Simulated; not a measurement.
Superlattices of relaxed bulk NbH2 (Fm-3m, 7.90 Å³/atom, gap on the mesh 0.00 eV) and VH2 in the same structure; m/n counts planes of the exchanged element, first for NbH2. Cell and atoms are relaxed, and the formation energy counts from both relaxed end members.

Level of theory: DFT PBE, scalar-relativistic, plane waves, PAW.

Cutoff 420 eV, Gaussian smearing of 0.10 eV, energies at zero smearing, symmetry of each start kept, no spin polarisation.

| start | atoms | k mesh | formation energy (meV/atom) | volume (Å³/atom) |
| --- | --- | --- | --- | --- |
| 1/5 along [001] | 18 | 12×12×4 | 6.1 | 6.50 |
| 1/3 along [001] | 12 | 12×12×4 | 8.8 | 6.64 |
| 1/2 along [110] | 9 | 12×12×12 | 13.5 | 6.80 |
| 4/2 along [110] | 18 | 12×8×4 | 15.2 | 7.37 |

Zero in every row: gap on the mesh (eV).

Spin polarisation was left out, and a magnetic state may lie lower.

Small energy differences in metals hang on the k mesh (about 10 mJ/m² or 1 to 2 meV/atom on the mesh of the relaxation).

Cost: 4 runs of about 9.7 core-minutes in all, on Intel Xeon Platinum 8488C (Sapphire Rapids) (shared hosts).